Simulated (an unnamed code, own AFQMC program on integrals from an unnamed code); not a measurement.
# Al2H2 (singlet): AFQMC on the coupled-cluster ladder at distance Al1–H3 = 1.478 Å, cc-pVDZ

How near does AFQMC come to the top of the ladder for Al2H2 (singlet)?

Program: unnamed code, Gaussian basis, and an in-house AFQMC program on its integrals; all values are calculated. Level of theory: cc-pVDZ, frozen cores. These are calculated values, not measurements.

The runs, in order: PBE (unrestricted); r2SCAN (unrestricted); PBE0 (unrestricted); B3LYP (unrestricted); wB97M-V (unrestricted); B2PLYP (unrestricted); CCSD(T) on RHF; CCSDT(Q) on RHF; Phaseless AFQMC, CISD trial on RHF; Phaseless AFQMC, single-determinant trial on RHF; Free-projection AFQMC, CISD trial on RHF; Free-projection AFQMC, CISD trial on RHF; Free-projection AFQMC, first-order trial on RHF; UHF; CCSD(T) on UHF; CCSDT(Q) on UHF; Phaseless AFQMC, CISD trial on UHF; Phaseless AFQMC, single-determinant trial on UHF; Free-projection AFQMC, CISD trial on UHF; Free-projection AFQMC, first-order trial on UHF.

7 further runs of the same task are left out: 7 that didn't finish.

### Step 1. The system

The geometry derives from a PBE0/def2-TZVP stationary point (not a proven minimum). One bond is set to the value named and the two fragments are kept rigid.

4 atoms, charge 0, spin multiplicity 1.

Atoms are counted from 1 here; the program's logs count them from 0.

Bond lengths: Al1–Al2 2.634 Å, Al1–H3 1.478 Å, Al1–H4 1.823 Å. Angles: Al2–Al1–H3 148.7°, Al2–Al1–H4 46.0°, H3–Al1–H4 102.7°.

### Step 2. PBE (unrestricted)

in.yaml reads:

```yaml
crystal:
  periodic: [false, false, false]
  atoms:
    - {symbol: Al, position_ang: [0.000000, 0.091285, 1.266911]}
    - {symbol: Al, position_ang: [0.000000, -0.020504, -1.364714]}
    - {symbol: H, position_ang: [0.000000, -0.622456, 2.561151]}
    - {symbol: H, position_ang: [0.000000, -1.272289, 0.056947]}
basis:
  gaussian: {orbitals: cc-pVDZ}
magnetization: {spin_polarized: true, initial_magnetization: 0}
hamiltonian: {xc: {name: PBE}}
output: {orbitals: {seedname: orbitals}}
```

Command:

```console
$ dft run in.yaml --threads 1 --pin off --events-out ev --progress --plain --max-ram 1382MiB
```

What it wrote:

```text
Functional definition: PBE
  name "PBE"
  cite "Perdew, Burke & Ernzerhof, Phys. Rev. Lett. 77, 3865 (1996) doi:10.1103/PhysRevLett.77.3865"
  parent pbe
  parameter kappa = 0.804
  parameter beta = 0.06672455060314922
  exchange = pbe_x(kappa = kappa, mu = beta*pi^2/3)
  correlation = pbe_c(beta = beta)
448 factors; integrals over basis functions are off by at most 1.2e-3 eV
mean field evaluation 1: about -13215.2814 eV, gradient 1.1e1 eV
mean field evaluation 2: about -13215.1008 eV, gradient 1.0e1 eV
mean field evaluation 4: about -13216.4704 eV, gradient 1.2e0 eV
mean field evaluation 8: about -13216.4908 eV, gradient 8.8e-3 eV
mean field evaluation 16: about -13216.4908 eV, gradient 1.8e-5 eV
mean field evaluation 32: about -13213.1971 eV, gradient 4.1e0 eV
mean field -13216.49082100 eV, -485.6970792124 hartree, gradient 4.9e-6 eV, S^2 0.000000; 5 other end points of the search recorded, 0 dependent functions left out
reference -13216.49085629 eV, -485.6970805092 hartree; 14, 14 occupied and 32, 32 virtual orbitals, 448 factors
Total energy: -13216.49085629 eV, -485.6970805092 hartree
```

Run time: 2.9 s. Hardware: 1 thread of Arm Neoverse V1, shared host.

From the report: ⟨S²⟩ of the determinant 0.000 (pure singlet: 0.00).

### Step 3. r2SCAN (unrestricted)

in.yaml: that of step 2 with these lines changed.

```diff
@@ -10,3 +10,2 @@
 magnetization: {spin_polarized: true, initial_magnetization: 0}
-hamiltonian: {xc: {name: PBE}}
-output: {orbitals: {seedname: orbitals}}
+hamiltonian: {xc: {name: r2SCAN}}
```

Same command.

What it wrote, cut to the lines that bear on the results:

```text
Functional definition: r2SCAN
  name "r2SCAN"
  cite "Furness, Kaplan, Ning, Perdew & Sun, J. Phys. Chem. Lett. 11, 8208 (2020) doi:10.1021/acs.jpclett.0c02405"
  cite "Furness, Kaplan, Ning, Perdew & Sun, J. Phys. Chem. Lett. 11, 9248 (2020) doi:10.1021/acs.jpclett.0c03077"
  parent r2scan
[...]
448 factors; integrals over basis functions are off by at most 1.2e-3 eV
[...]
mean field -13222.35555340 eV, -485.9126041529 hartree, gradient 1.5e-5 eV, S^2 0.353554; 10 other end points of the search recorded, 0 dependent functions left out
reference -13222.35556846 eV, -485.9126047062 hartree; 14, 14 occupied and 32, 32 virtual orbitals, 448 factors
Total energy: -13222.35556846 eV, -485.9126047062 hartree
```

Wall time 13 s (1 thread of Arm Neoverse V1, shared host).

From the report: ⟨S²⟩ of the determinant 0.354 (pure singlet: 0.00).

### Step 4. PBE0 (unrestricted)

in.yaml: that of step 3 with these lines changed.

```diff
@@ -10,2 +10,3 @@
 magnetization: {spin_polarized: true, initial_magnetization: 0}
-hamiltonian: {xc: {name: r2SCAN}}
+hamiltonian: {xc: {name: PBE0}}
+output: {orbitals: {seedname: orbitals}}
```

Launched as before.

What it wrote, cut to the lines that bear on the results:

```text
Functional definition: PBE0
  name "PBE0"
  cite "Adamo & Barone, J. Chem. Phys. 110, 6158 (1999) doi:10.1063/1.478522"
  cite "Perdew, Burke & Ernzerhof, Phys. Rev. Lett. 77, 3865 (1996) doi:10.1103/PhysRevLett.77.3865"
  parent pbe
[...]
448 factors; integrals over basis functions are off by at most 1.2e-3 eV
[...]
mean field -13217.78331492 eV, -485.7445774879 hartree, gradient 9.6e-6 eV, S^2 0.000000; 3 other end points of the search recorded, 0 dependent functions left out
reference -13217.78334151 eV, -485.7445784650 hartree; 14, 14 occupied and 32, 32 virtual orbitals, 448 factors
Total energy: -13217.78334151 eV, -485.7445784650 hartree
```

It took 3.5 s on 1 thread of Arm Neoverse V1, shared host.

From the report: ⟨S²⟩ of the determinant 0.000 (pure singlet: 0.00).

### Step 5. B3LYP (unrestricted)

in.yaml: that of step 4 with these lines changed.

```diff
@@ -10,3 +10,2 @@
 magnetization: {spin_polarized: true, initial_magnetization: 0}
-hamiltonian: {xc: {name: PBE0}}
-output: {orbitals: {seedname: orbitals}}
+hamiltonian: {xc: {name: B3LYP}}
```

Launched as before.

What it wrote, cut to the lines that bear on the results:

```text
Functional definition: B3LYP
  name "B3LYP"
  cite "Stephens, Devlin, Chabalowski & Frisch, J. Phys. Chem. 98, 11623 (1994) doi:10.1021/j100096a001"
  cite "Becke, Phys. Rev. A 38, 3098 (1988) doi:10.1103/PhysRevA.38.3098"
  cite "Lee, Yang & Parr, Phys. Rev. B 37, 785 (1988) doi:10.1103/PhysRevB.37.785"
  cite "Vosko, Wilk & Nusair, Can. J. Phys. 58, 1200 (1980) doi:10.1139/p80-159"
[...]
448 factors; integrals over basis functions are off by at most 1.2e-3 eV
[...]
mean field -13225.32564156 eV, -486.0217528797 hartree, gradient 1.8e-5 eV, S^2 0.000000; 2 other end points of the search recorded, 0 dependent functions left out
reference -13225.32585890 eV, -486.0217608669 hartree; 14, 14 occupied and 32, 32 virtual orbitals, 448 factors
Total energy: -13225.32585890 eV, -486.0217608669 hartree
```

Run time: 2.1 s. Hardware: 1 thread of Arm Neoverse V1, shared host.

From the report: ⟨S²⟩ of the determinant 0.000 (pure singlet: 0.00).

### Step 6. wB97M-V (unrestricted)

in.yaml: that of step 5 with these lines changed.

```diff
@@ -10,2 +10,3 @@
 magnetization: {spin_polarized: true, initial_magnetization: 0}
-hamiltonian: {xc: {name: B3LYP}}
+hamiltonian: {xc: {name: wB97M-V}}
+output: {orbitals: {seedname: orbitals}}
```

Same command.

What it wrote, cut to the lines that bear on the results:

```text
Functional definition: wB97M-V
  name "wB97M-V"
  cite "Mardirossian & Head-Gordon, J. Chem. Phys. 144, 214110 (2016) doi:10.1063/1.4952647"
  cite "Becke, J. Chem. Phys. 107, 8554 (1997) doi:10.1063/1.475007"
  cite "Vydrov & Van Voorhis, J. Chem. Phys. 133, 244103 (2010) doi:10.1063/1.3521275"
  # Of w^i u^j: cxij and so on, Table III.
[...]
  gx(w, u) = 1 - cx + cx01*u + cx10*w
  gss(w, u) = css00 + css04*u^4 + css10*w + css20*w^2 + css43*w^4*u^3
  gos(w, u) = cos00 + cos10*w + (cos20 + cos21*u)*w^2 + (cos60 + cos61*u)*w^6
[...]
      + integral(e_c_pw_mod_opposite_spin*gos(b97_w_opposite, b97_u_opposite)) + vv10(b, c)
448 factors; integrals over basis functions are off by at most 1.2e-3 eV
171 factors; integrals over basis functions are off by at most 2.0e-5 eV
[...]
mean field -13223.08100705 eV, -485.9392640828 hartree, gradient 3.2e-5 eV, S^2 0.000000; 1 other end points of the search recorded, 0 dependent functions left out
reference -13223.08104882 eV, -485.9392656181 hartree; 14, 14 occupied and 32, 32 virtual orbitals, 448 factors
Total energy: -13223.08104882 eV, -485.9392656181 hartree
```

It took 9 s on 1 thread of Arm Neoverse V1, shared host.

From the report: ⟨S²⟩ of the determinant 0.000 (pure singlet: 0.00).

### Step 7. B2PLYP (unrestricted)

in.yaml: that of step 6 with these lines changed.

```diff
@@ -10,3 +10,3 @@
 magnetization: {spin_polarized: true, initial_magnetization: 0}
-hamiltonian: {xc: {name: wB97M-V}}
-output: {orbitals: {seedname: orbitals}}
+hamiltonian: {xc: {name: B2PLYP}}
+correlation: {electrons: outside_noble_gas}
```

The command is unchanged.

What it wrote, cut to the lines that bear on the results:

```text
Functional definition: B2PLYP
  name "B2PLYP"
  cite "Grimme, J. Chem. Phys. 124, 034108 (2006) doi:10.1063/1.2148954"
  cite "Becke, Phys. Rev. A 38, 3098 (1988) doi:10.1103/PhysRevA.38.3098"
  cite "Lee, Yang & Parr, Phys. Rev. B 37, 785 (1988) doi:10.1103/PhysRevB.37.785"
[...]
448 factors; integrals over basis functions are off by at most 1.2e-3 eV
[...]
mean field -13216.30273994 eV, -485.6901673609 hartree, gradient 3.1e-6 eV, S^2 0.000000; 6 other end points of the search recorded, 0 dependent functions left out
10 core orbitals not correlated: weight in the atoms' cores, before any rotation towards them, 1.000 or more for the frozen orbitals, at most 0.000 for the correlated occupied ones
reference -13216.30287796 eV, -485.6901724330 hartree; 4, 4 occupied and 32, 32 virtual orbitals, 448 factors
second order -4.15946393 eV of doubles, -0.00000000 eV of singles
Total energy: -13217.42593322 eV, -485.7314439526 hartree
```

It took 4.5 s on 1 thread of Arm Neoverse V1, shared host.

From the report: ⟨S²⟩ of the determinant 0.000 (pure singlet: 0.00).

### Step 8. CCSD(T) on RHF

in.yaml: that of step 7 with these lines changed.

```diff
@@ -9,4 +9,3 @@
   gaussian: {orbitals: cc-pVDZ}
-magnetization: {spin_polarized: true, initial_magnetization: 0}
-hamiltonian: {xc: {name: B2PLYP}}
-correlation: {electrons: outside_noble_gas}
+magnetization: {spin_polarized: false}
+correlation: {method: ccsd_t, electrons: outside_noble_gas, hamiltonian_folder: ham}
```

Same command.

What it wrote, cut to the lines that bear on the results:

```text
Functional definition: HF
  name "HF"
  cite "Fock, Z. Phys. 61, 126 (1930) doi:10.1007/BF01340294"
  parent pbe
[...]
448 factors; integrals over basis functions are off by at most 1.2e-3 eV
[...]
mean field -13195.33255694 eV, -484.9195273500 hartree, gradient 1.2e-6 eV, S^2 0.000000; 0 other end points of the search recorded, 0 dependent functions left out; unrestricted orbitals would lower it
10 core orbitals not correlated: weight in the atoms' cores, before any rotation towards them, 1.000 or more for the frozen orbitals, at most 0.000 for the correlated occupied ones
reference -13195.33255694 eV, -484.9195273500 hartree; 4, 4 occupied and 32, 32 virtual orbitals, 448 factors
second order -3.19178683 eV of doubles, -0.00000000 eV of singles
cycle   1  -3.88782709 eV  change   -7.0e-1 eV  update   8.6e-2
[...]
cycle  11  -4.21853410 eV  change   -1.3e-6 eV  update   9.6e-6
perturbative correction -0.13151172 eV, -0.0048329667 hartree
Total energy: -13199.68260277 eV, -485.0793885854 hartree
```

It took 0.48 s on 1 thread of Arm Neoverse V1, shared host.

From the report: correlation -4.3500 eV; T1 0.016; largest double amplitude 0.10.

This run also writes the integrals to the folder ham.

### Step 9. CCSDT(Q) on RHF

in.yaml: that of step 8 with these lines changed.

```diff
@@ -10,2 +10,2 @@
 magnetization: {spin_polarized: false}
-correlation: {method: ccsd_t, electrons: outside_noble_gas, hamiltonian_folder: ham}
+correlation: {method: ccsdt_q, electrons: outside_noble_gas}
```

The command is unchanged.

What it wrote, cut to the lines that bear on the results:

```text
Functional definition: HF
  name "HF"
  cite "Fock, Z. Phys. 61, 126 (1930) doi:10.1007/BF01340294"
  parent pbe
[...]
875 factors; integrals over basis functions are off by at most 1.8e-7 eV
[...]
mean field -13195.33259667 eV, -484.9195288101 hartree, gradient 1.3e-6 eV, S^2 0.000000; 0 other end points of the search recorded, 0 dependent functions left out; unrestricted orbitals would lower it
10 core orbitals not correlated: weight in the atoms' cores, before any rotation towards them, 1.000 or more for the frozen orbitals, at most 0.000 for the correlated occupied ones
reference -13195.33259667 eV, -484.9195288101 hartree; 4, 4 occupied and 32, 32 virtual orbitals, 875 factors
second order -3.19184782 eV of doubles, -0.00000000 eV of singles
cycle   1  -3.88784749 eV  change   -7.0e-1 eV  update   9.3e-2
[...]
cycle  18  -4.38457393 eV  change    1.1e-7 eV  update   7.2e-7
perturbative correction -0.00842232 eV, -0.0003095146 hartree
Total energy: -13199.72559292 eV, -485.0809684445 hartree
```

Run time: 3.2 s. Hardware: 1 thread of Arm Neoverse V1, shared host.

From the report: correlation -4.3930 eV; T1 0.017; largest double amplitude 0.11.

### Step 10. Phaseless AFQMC, CISD trial on RHF

It reads the integrals that the CCSD(T) run on this determinant wrote.

Command:

```console
$ afqmc ham --method phaseless --trial cisd --walkers 70 --populations 1 --least-time 40 --time-step 0.005 --steps-per-block 50 --equilibration-blocks 28 --max-blocks 300 --target-error 0.00034 --factor-cut 1e-05 --seed 8987 --release-times 0.24,0.51,0.99,1.62,2.4 --release-step 0.03 --release-every 4 --taylor-order 6
```

What it wrote:

```text
orbitals 36  electrons 4 4  factors 267 of 448
reference energy -484.91952735 Eh
CCSD correlation -0.15502822 Eh in 12 cycles, weight of the determinant in the CISD state 0.8539
energy of the start -485.074556 Eh
 block  time / (1/Eh)  mean weight  energy / Eh
     1     0.250  0.9999  -485.072522
     2     0.500  0.9999  -485.072497
     3     0.750  1.0004  -485.072863
     4     1.000  1.0003  -485.072838
     5     1.250  1.0010  -485.074121
     6     1.500  1.0009  -485.074860
     7     1.750  1.0014  -485.075429
     8     2.000  1.0006  -485.075698
     9     2.250  1.0003  -485.078371
    10     2.500  1.0012  -485.079420
    11     2.750  1.0014  -485.081974
    16     4.000  1.0008  -485.078663
    21     5.250  0.9995  -485.079556
    26     6.500  0.9997  -485.080013
    31     7.750  0.9999  -485.079479
    36     9.000  0.9992  -485.079965
    41    10.250  0.9995  -485.084635
    46    11.500  1.0001  -485.075855
    51    12.750  0.9998  -485.077484
    56    14.000  0.9991  -485.080207
    61    15.250  1.0002  -485.082348
    66    16.500  1.0002  -485.079500
    71    17.750  0.9997  -485.084721
    76    19.000  1.0002  -485.081567
    81    20.250  0.9993  -485.081751
    86    21.500  0.9994  -485.080046
    91    22.750  0.9971  -485.083938
    96    24.000  1.0016  -485.080688
   101    25.250  1.0007  -485.082028
   106    26.500  1.0003  -485.083047
   111    27.750  0.9998  -485.080588
   116    29.000  1.0003  -485.085796
   121    30.250  0.9999  -485.080165
   126    31.500  0.9995  -485.085191
   131    32.750  0.9992  -485.084703
   136    34.000  0.9981  -485.080293
   141    35.250  1.0011  -485.082069
   146    36.500  1.0010  -485.078683
   151    37.750  1.0002  -485.077546
   156    39.000  1.0000  -485.078069
   161    40.250  1.0011  -485.076315
   166    41.500  0.9988  -485.085128
   171    42.750  0.9987  -485.082165
   176    44.000  1.0009  -485.080760
   181    45.250  1.0014  -485.080140
   186    46.500  0.9993  -485.077979
   191    47.750  0.9988  -485.080715
   196    49.000  1.0013  -485.079188
   201    50.250  1.0009  -485.079035
   206    51.500  0.9991  -485.080039
blocks merged  error / Eh  count
     1  0.000198  180
     2  0.000247  90
     4  0.000306  45
     8  0.000317  22
    16  0.000380  11
released: time / (1/Eh)  energy / Eh  error  mean overlap
  0.24  -485.081136  0.000519  0.9943
  0.51  -485.081242  0.000430  1.0069
  0.99  -485.081479  0.000420  1.0003
  1.62  -485.081084  0.000387  1.0123
  2.40  -485.080749  0.000414  1.0244
energy -485.080853 +/- 0.000317 Eh
```

Energy -13199.7224 ± 0.0086 eV. Caveats: constraint bias not in the error.

### Step 11. Phaseless AFQMC, single-determinant trial on RHF

It reads the integrals that the CCSD(T) run on this determinant wrote.

Command:

```console
$ afqmc ham --method phaseless --trial hf --walkers 140 --populations 1 --least-time 40 --time-step 0.005 --steps-per-block 20 --equilibration-blocks 112 --max-blocks 600 --target-error 0.00102 --factor-cut 1e-05 --seed 2745 --taylor-order 6
```

What it wrote:

```text
orbitals 36  electrons 4 4  factors 267 of 448
reference energy -484.91952735 Eh
CCSD correlation -0.15502822 Eh in 12 cycles, weight of the determinant in the CISD state 0.8539
energy of the start -484.919527 Eh
 block  time / (1/Eh)  mean weight  energy / Eh
     1     0.100  0.9999  -484.938445
     2     0.200  1.0012  -484.953793
     3     0.300  1.0013  -484.969704
     4     0.400  0.9996  -484.981327
     5     0.500  1.0007  -484.994130
     6     0.600  1.0005  -485.004881
     7     0.700  1.0011  -485.012859
     8     0.800  1.0011  -485.019477
     9     0.900  1.0017  -485.025172
    10     1.000  0.9998  -485.026365
    18     1.800  0.9999  -485.056108
    35     3.500  0.9997  -485.068702
    52     5.200  0.9994  -485.090764
    69     6.900  1.0000  -485.079578
    86     8.600  0.9999  -485.076579
   103    10.300  0.9998  -485.076744
   120    12.000  1.0005  -485.074284
   137    13.700  0.9995  -485.093502
   154    15.400  0.9999  -485.096412
   171    17.100  1.0003  -485.071540
   188    18.800  1.0000  -485.088985
   205    20.500  0.9996  -485.088669
   222    22.200  0.9994  -485.077673
   239    23.900  1.0011  -485.077919
   256    25.600  1.0008  -485.107574
   273    27.300  0.9999  -485.078204
   290    29.000  1.0012  -485.084034
   307    30.700  0.9985  -485.090218
   324    32.400  1.0006  -485.099087
   341    34.100  0.9987  -485.089302
   358    35.800  1.0002  -485.091252
   375    37.500  1.0001  -485.084214
   392    39.200  1.0008  -485.086015
   409    40.900  1.0005  -485.091224
   426    42.600  0.9990  -485.082747
   443    44.300  0.9997  -485.090725
   460    46.000  1.0004  -485.079427
   477    47.700  0.9988  -485.097327
   494    49.400  0.9995  -485.093868
   511    51.100  1.0002  -485.095047
   528    52.800  0.9990  -485.088262
   545    54.500  0.9999  -485.083785
   562    56.200  0.9995  -485.061964
   579    57.900  1.0006  -485.072247
   596    59.600  0.9999  -485.081383
   613    61.300  1.0006  -485.085738
   630    63.000  1.0012  -485.073248
   647    64.700  0.9994  -485.095256
   664    66.400  1.0008  -485.065365
   681    68.100  1.0000  -485.087503
   698    69.800  1.0005  -485.088037
blocks merged  error / Eh  count
     1  0.000528  600
     2  0.000696  300
     4  0.000891  150
     8  0.001123  75
    16  0.001421  37
    32  0.001567  18
    64  0.001081  9
energy -485.085034 +/- 0.001567 Eh
```

Energy -13199.8362 ± 0.0426 eV. Caveats: constraint bias not in the error; error above the target.

### Step 12. Free-projection AFQMC, CISD trial on RHF

It reads the integrals that the CCSD(T) run on this determinant wrote.

Command:

```console
$ afqmc ham --method free --trial cisd --walkers 70 --time-step 0.03 --max-blocks 80 --target-error 0.00034 --factor-cut 1e-05 --seed 370 --times 0,0.3,0.6,1.2,1.8,2.4,3.6,4.8,6 --taylor-order 8
```

What it wrote:

```text
orbitals 36  electrons 4 4  factors 267 of 448
reference energy -484.91952735 Eh
CCSD correlation -0.15502822 Eh in 12 cycles, weight of the determinant in the CISD state 0.8539
repeat  energy at the last time / Eh  error
    10  -485.081294  0.002122
    20  -485.080556  0.001132
    30  -485.081131  0.000951
    40  -485.081212  0.000758
    50  -485.081077  0.000655
    60  -485.081134  0.000594
    70  -485.081058  0.000539
    80  -485.081122  0.000492
time / (1/Eh)  energy / Eh  error  mean overlap
  0.00  -485.074447  0.000135  1.1703
  0.30  -485.076760  0.000136  1.1591
  0.60  -485.078133  0.000168  1.1563
  1.20  -485.079205  0.000157  1.1651
  1.80  -485.080131  0.000201  1.1532
  2.40  -485.080582  0.000217  1.1446
  3.60  -485.081144  0.000285  1.1228
  4.80  -485.081042  0.000365  1.1121
  6.00  -485.081122  0.000492  1.1056
energy -485.081122 +/- 0.000492 Eh
```

Energy -13199.7298 ± 0.0134 eV. Caveats: remainder of the start not in the error.

### Step 13. Free-projection AFQMC, CISD trial on RHF (settings varied)

It reads the integrals that the CCSD(T) run on this determinant wrote.

Command:

```console
$ afqmc ham --method free --trial cisd --walkers 20 --time-step 0.02 --max-blocks 120 --target-error 0.00068 --factor-cut 1e-05 --seed 8491 --times 0.0,0.2,0.4,0.8,1.2 --taylor-order 8
```

What it wrote:

```text
orbitals 36  electrons 4 4  factors 267 of 448
reference energy -484.91952735 Eh
CCSD correlation -0.15502822 Eh in 12 cycles, weight of the determinant in the CISD state 0.8539
repeat  energy at the last time / Eh  error
    10  -485.080774  0.001012
    20  -485.079967  0.000628
    30  -485.079271  0.000522
time / (1/Eh)  energy / Eh  error  mean overlap
  0.00  -485.074124  0.000350  1.1691
  0.20  -485.076026  0.000411  1.1675
  0.40  -485.077134  0.000388  1.1569
  0.80  -485.078564  0.000412  1.1885
  1.20  -485.079139  0.000515  1.2020
energy -485.079139 +/- 0.000515 Eh
```

Energy -13199.6758 ± 0.0140 eV. Caveats: remainder of the start not in the error.

(Part 1 of 2 ends here.)
